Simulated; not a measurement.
# CHSi+ (triplet): correlated methods under varied settings

Aim: run CHSi+ (triplet) at one geometry under a spread of methods and options, and see what each costs and gives.

Computed with an electronic-structure code, Gaussian basis. Level: the settings change from run to run.

14 further runs of the same task are left out: 5 that didn't finish, 9 set aside as unsound or not needed.

**1. The system**

The geometry is a PBE0/def2-TZVP stationary point (not a proven minimum) of the parent state, kept for this charge and spin.

3 atoms, charge 1, spin multiplicity 3.

Atoms are counted from 1 here; the program's logs count them from 0.

Bond lengths: Si1–C2 1.840 Å, Si1–H3 1.533 Å. Angles: C2–Si1–H3 97.9°.

**2. BCCD(T) on ROHF/def2-mTZVP**

Input file in.yaml:

```yaml
crystal:
  periodic: [false, false, false]
  atoms:
    - {symbol: Si, position_ang: [0.000000, -0.083231, 0.527232]}
    - {symbol: C, position_ang: [0.000000, 0.076222, -1.305753]}
    - {symbol: H, position_ang: [0.000000, 1.410897, 0.868536]}
basis:
  gaussian: {orbitals: def2-mTZVP}
total_charge: 1
magnetization: {spin_polarized: false, initial_magnetization: 2}
correlation: {method: bccd_t, electrons: outside_noble_gas}
output: {forces: true}
```

Run with:

```bash
dft run in.yaml --threads 1 --pin off --events-out ev --progress --plain --max-ram 2393MiB
```

The program printed, cut to the lines that bear on the results:

```text
Functional definition: HF
  name "HF"
  cite "Fock, Z. Phys. 61, 126 (1930) doi:10.1007/BF01340294"
  parent pbe
[...]
391 factors; integrals over basis functions are off by at most 1.4e-3 eV
[...]
mean field -8894.67549957 eV, -326.8732955817 hartree, gradient 1.6e-6 eV, S^2 2.000000; 10 other end points of the search recorded, 0 dependent functions left out
[...]
determinant -8894.67549957 eV, -326.8732955817 hartree, with singles and doubles -8899.63423018 eV, -327.0555255705 hartree
determinant -8893.28716977 eV, -326.8222754024 hartree, with singles and doubles -8897.89178943 eV, -326.9914920539 hartree
determinant -8892.86478814 eV, -326.8067531641 hartree, with singles and doubles -8897.82718759 eV, -326.9891179800 hartree
determinant -8892.48533881 eV, -326.7928086584 hartree, with singles and doubles -8897.56616339 eV, -326.9795255177 hartree
determinant -8893.81058902 eV, -326.8415107050 hartree, with singles and doubles -8899.58174213 eV, -327.0535966701 hartree
determinant -8893.81058902 eV, -326.8415107050 hartree, with singles and doubles -8899.60032088 eV, -327.0542794267 hartree
determinant -8894.67549957 eV, -326.8732955817 hartree, with singles and doubles -8899.64520915 eV, -327.0559290402 hartree
unrestricted determinant -8895.40824194 eV, -326.9002233669 hartree, S^2 2.7756
6 core orbitals not correlated: weight in the atoms' cores, before any rotation towards them, 1.000 or more for the frozen orbitals, at most 0.000 for the correlated occupied ones
reference -8894.67549957 eV, -326.8732955817 hartree; 5, 3 occupied and 33, 35 virtual orbitals, 391 factors
second order -3.69159719 eV of doubles, -0.07395724 eV of singles
cycle   1  -4.91643708 eV  change    5.3e-2 eV  update   6.1e-2
[...]
cycle  24  -4.92317799 eV  change    3.6e-7 eV  update   4.1e-7
perturbative correction -0.33440068 eV, -0.0122889982 hartree
WARN: the results are in doubt because among natural orbitals full CI differs from the method by -0.087 eV
[...]
Total energy: -8899.93307824 eV, -327.0665080338 hartree
Atom 0 at     0.000000    -0.083231     0.527232 Å, force     0.000000     0.501547    -0.814160 eV/Å
Atom 1 at     0.000000     0.076222    -1.305753 Å, force     0.000000    -0.201609     0.711246 eV/Å
Atom 2 at     0.000000     1.410897     0.868536 Å, force     0.000000    -0.299938     0.102913 eV/Å
Dipole moment:    -0.000000     0.007987     0.301437 e Å
In doubt: among natural orbitals full CI differs from the method by -0.087 eV
```

Run time: 7.5 s. Hardware: 1 thread of Arm Neoverse V2, shared host.

From the report: correlation -5.2576 eV; largest double amplitude 0.17. The program marks this result as in doubt; its last lines say why.

**3. CCSD(T) on ROHF/aug-cc-pVDZ**

in.yaml, as its differences from that of step 2:

```diff
@@ -7,6 +7,5 @@
 basis:
-  gaussian: {orbitals: def2-mTZVP}
+  gaussian: {orbitals: aug-cc-pVDZ}
 total_charge: 1
 magnetization: {spin_polarized: false, initial_magnetization: 2}
-correlation: {method: bccd_t, electrons: outside_noble_gas}
-output: {forces: true}
+correlation: {method: ccsd_t, electrons: outside_noble_gas, diis_vectors: 12}
```

Launched as before.

The program printed, cut to the lines that bear on the results:

```text
Functional definition: HF
  name "HF"
  cite "Fock, Z. Phys. 61, 126 (1930) doi:10.1007/BF01340294"
  parent pbe
[...]
603 factors; integrals over basis functions are off by at most 8.4e-4 eV
[...]
mean field -8894.63187299 eV, -326.8716923343 hartree, gradient 2.6e-6 eV, S^2 2.000000; 11 other end points of the search recorded, 0 dependent functions left out
[...]
determinant -8894.63187299 eV, -326.8716923343 hartree, with singles and doubles -8899.90426875 eV, -327.0654493048 hartree
determinant -8893.18761238 eV, -326.8186167360 hartree, with singles and doubles -8898.15953970 eV, -327.0013316949 hartree
determinant -8893.18160525 eV, -326.8183959779 hartree, with singles and doubles -8898.15530331 eV, -327.0011760105 hartree
determinant -8892.88022537 eV, -326.8073204716 hartree, with singles and doubles -8898.10257056 eV, -326.9992381175 hartree
determinant -8892.44532447 eV, -326.7913381585 hartree, with singles and doubles -8897.88815151 eV, -326.9913583628 hartree
determinant -8893.80755081 eV, -326.8413990531 hartree, with singles and doubles -8899.86362722 eV, -327.0639557560 hartree
determinant -8893.80755081 eV, -326.8413990531 hartree, with singles and doubles -8899.87321002 eV, -327.0643079174 hartree
determinant -8894.63187299 eV, -326.8716923343 hartree, with singles and doubles -8899.91713869 eV, -327.0659222664 hartree
unrestricted determinant -8895.36093273 eV, -326.8984847857 hartree, S^2 2.7737
6 core orbitals not correlated: weight in the atoms' cores, before any rotation towards them, 1.000 or more for the frozen orbitals, at most 0.000 for the correlated occupied ones
reference -8894.63187299 eV, -326.8716923343 hartree; 5, 3 occupied and 48, 50 virtual orbitals, 603 factors
second order -3.95756145 eV of doubles, -0.07951827 eV of singles
cycle   1  -5.28526680 eV  change   -1.1e-6 eV  update   4.2e-6
perturbative correction -0.31098408 eV, -0.0114284541 hartree
Total energy: -8900.22812387 eV, -327.0773507609 hartree
```

Wall time 10 s (1 thread of Arm Neoverse V2, shared host).

From the report: correlation -5.5963 eV; T1 0.078; largest double amplitude 0.16.

**4. CCSD(T)/6-31G**

in.yaml, as its differences from that of step 3:

```diff
@@ -7,5 +7,6 @@
 basis:
-  gaussian: {orbitals: aug-cc-pVDZ}
+  gaussian: {orbitals: 6-31G}
 total_charge: 1
 magnetization: {spin_polarized: false, initial_magnetization: 2}
-correlation: {method: ccsd_t, electrons: outside_noble_gas, diis_vectors: 12}
+hamiltonian: {xc: {name: B3LYP}}
+correlation: {method: ccsd_t, electrons: all}
```

The command is unchanged.

The program printed, cut to the lines that bear on the results:

```text
Functional definition: B3LYP
  name "B3LYP"
  cite "Stephens, Devlin, Chabalowski & Frisch, J. Phys. Chem. 98, 11623 (1994) doi:10.1021/j100096a001"
  cite "Becke, Phys. Rev. A 38, 3098 (1988) doi:10.1103/PhysRevA.38.3098"
  cite "Lee, Yang & Parr, Phys. Rev. B 37, 785 (1988) doi:10.1103/PhysRevB.37.785"
  cite "Vosko, Wilk & Nusair, Can. J. Phys. 58, 1200 (1980) doi:10.1139/p80-159"
[...]
299 factors; integrals over basis functions are off by at most 2.1e-4 eV
[...]
mean field -8914.36270351 eV, -327.5967869820 hartree, gradient 6.1e-6 eV, S^2 2.000000; 4 other end points of the search recorded, 0 dependent functions left out
[...]
unrestricted determinant -8893.62170118 eV, -326.8345692050 hartree, S^2 2.7575
reference -8892.26369916 eV, -326.7846635512 hartree; 11, 9 occupied and 13, 15 virtual orbitals, 299 factors
second order -3.50515980 eV of doubles, -0.37391825 eV of singles
cycle   1  -3.79622084 eV  change    8.2e-2 eV  update   1.2e-1
[...]
cycle  18  -4.25821930 eV  change    8.0e-7 eV  update   6.3e-6
perturbative correction -0.23266492 eV, -0.0085502782 hartree
Total energy: -8896.75458338 eV, -326.9497005022 hartree
```

Wall time 2 s (1 thread of Arm Neoverse V2, shared host).

From the report: correlation -4.4909 eV; T1 0.030; largest double amplitude 0.18. The orbitals are Kohn-Sham ones, so correlation energy and T1 don't compare with those on Hartree-Fock orbitals.

**5. CCSDT on UHF/cc-pVDZ**

Input file in.yaml:

```yaml
crystal:
  periodic: [false, false, false]
  atoms:
    - {symbol: Si, position_ang: [0.000000, -0.083231, 0.527232]}
    - {symbol: C, position_ang: [0.000000, 0.076222, -1.305753]}
    - {symbol: H, position_ang: [0.000000, 1.410897, 0.868536]}
basis:
  gaussian: {orbitals: cc-pVDZ}
total_charge: 1
magnetization: {spin_polarized: true, initial_magnetization: 2}
correlation: {method: ccsdt, electrons: valence}
accuracy: high
scf: {lower_state_search: full}
output: {forces: true}
```

Same command.

The program printed, cut to the lines that bear on the results:

```text
Functional definition: HF
  name "HF"
  cite "Fock, Z. Phys. 61, 126 (1930) doi:10.1007/BF01340294"
  parent pbe
[...]
768 factors; integrals over basis functions are off by at most 3.1e-9 eV
[...]
mean field -8895.29101624 eV, -326.8959154020 hartree, gradient 2.3e-8 eV, S^2 2.771181; 22 other end points of the search recorded, 0 dependent functions left out
determinant -8895.29101624 eV, -326.8959154020 hartree, with singles and doubles -8899.61438548 eV, -327.0547962911 hartree
determinant -8894.86333102 eV, -326.8801982601 hartree, with singles and doubles -8899.58911917 eV, -327.0538677715 hartree
determinant -8894.08082255 eV, -326.8514416041 hartree, with singles and doubles -8898.39871154 eV, -327.0101210978 hartree
determinant -8894.05472189 eV, -326.8504824227 hartree, with singles and doubles -8898.77373947 eV, -327.0239031199 hartree
[...]
determinant -8894.86333102 eV, -326.8801982601 hartree, with singles and doubles -8899.66355001 eV, -327.0566030544 hartree
[...]
6 core orbitals not correlated: weight in the atoms' cores, before any rotation towards them, 1.000 or more for the frozen orbitals, at most 0.000 for the correlated occupied ones
reference -8894.86333102 eV, -326.8801982601 hartree; 5, 3 occupied and 26, 28 virtual orbitals, 768 factors
second order -3.35802754 eV of doubles, -0.00000000 eV of singles
cycle   1  -4.01604667 eV  change   -6.6e-1 eV  update   1.0e-1
[...]
cycle  55  -5.22067090 eV  change  -3.6e-10 eV  update  2.1e-10
[...]
Total energy: -8900.08400192 eV, -327.0720543771 hartree
Atom 0 at     0.000000    -0.083231     0.527232 Å, force    -0.000000     0.388496    -0.156621 eV/Å
Atom 1 at     0.000000     0.076222    -1.305753 Å, force     0.000000    -0.140471     0.045840 eV/Å
Atom 2 at     0.000000     1.410897     0.868536 Å, force     0.000000    -0.248024     0.110781 eV/Å
Dipole moment:    -0.000000     0.007709     0.267620 e Å
```

Wall time 59 s (1 thread of Arm Neoverse V2, shared host); peak memory 0.4 GiB.

From the report: ⟨S²⟩ of the determinant 2.450 (pure triplet: 2.00); correlation -5.2207 eV; T1 0.129; largest double amplitude 0.27.

**6. The runs in one table**

 † marks a result that the program doubts.

```csv
level,correlated,functions,energy (eV),time
BCCD(T) on ROHF/def2-mTZVP †,outside noble gas,44,-8899.9331,7.5 s
CCSD(T) on ROHF/aug-cc-pVDZ,outside noble gas,59,-8900.2281,10 s
CCSD(T)/6-31G (on B3LYP orbitals),all,24,-8896.7546,2 s
CCSDT on UHF/cc-pVDZ,valence,37,-8900.0840,59 s
```

**7. Outcome**

```
quantity                                   value
    runs                                       4
quickest  CCSD(T)/6-31G (on B3LYP orbitals), 2 s
 slowest              CCSDT on UHF/cc-pVDZ, 59 s
```

In words: Total energies in different bases, with other cores or another treatment of relativity can't be set against each other. CCSDT on UHF/cc-pVDZ took 29 times as long as CCSD(T)/6-31G (on B3LYP orbitals); the jobs differ in more than the method.
